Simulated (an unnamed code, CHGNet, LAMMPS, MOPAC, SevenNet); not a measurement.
# Elastic constant C44 of rock-salt PbS: levels of theory against measurement

Reference value: 17.1 GPa (measured, temperature not stated, not corrected to a static lattice; as tabulated in Oses et al. (2018), arXiv:1811.08464).

```tsv
level (code)	value (GPa)	cell (Å³/atom)	difference (%)
ionic model fan2014 (rigid ions, LAMMPS)	16.2	26.19	-5.3
PM6 semi-empirical Hartree-Fock (MOPAC)	23.7	20.82	+39
CHGNet-r²SCAN	4.99	26.69	-71
SevenNet-0	13.8	27.14	-19.3
SevenNet-l3i5	15.9	27.12	-7.0
LDA (unnamed code)	20.4	24.97	+19.3
PBE (unnamed code)	20.1	27.12	+17.5
PBEsol (unnamed code)	19.9	25.71	+16.4
r²SCAN (unnamed code)	20.6	26.66	+20
```

Leaving aside ionic model fan2014 (such potentials are often fitted to it): The reference's temperature isn't stated, so close values are not ranked against it. Off by more than 25 %, or 35 % on the side where a correction would as a rule narrow the miss (bounds picked here): CHGNet-r²SCAN (-71 %), PM6 semi-empirical Hartree-Fock (MOPAC) (+39 %).

The measured value isn't corrected to a static lattice, so vibrations enter the comparison. A static lattice is as a rule stiffer than a warm one, by over a tenth in soft solids.  Density-functional levels without +SOC have no spin–orbit coupling. PM6 semi-empirical Hartree-Fock (MOPAC): the relaxed volume lies over a fifth from the starting cell. PM6 semi-empirical Hartree-Fock (MOPAC): the method was fitted mainly to molecules. PM6 semi-empirical Hartree-Fock (MOPAC): the run uses a supercell at the zone centre in place of a k mesh. LDA: the solid has no gap at this level, which affects its response. Each level is taken at its own relaxed cell. Cutoffs and k meshes differ between the levels. The unnamed code's density-functional and Hartree–Fock values are scalar-relativistic unless marked +SOC, with PAW data made under PBE.

Empirical potentials (ionic model fan2014) are fitted to chosen data: where that held the value shown, agreement is built in, and what lay outside the fit can be far off. Machine-learned potentials (CHGNet-r²SCAN, SevenNet-0, SevenNet-l3i5) are trained on DFT data: a solid inside that data is no test of them.

Differences are worked out from the printed values.

The unnamed code is a first-principles code.
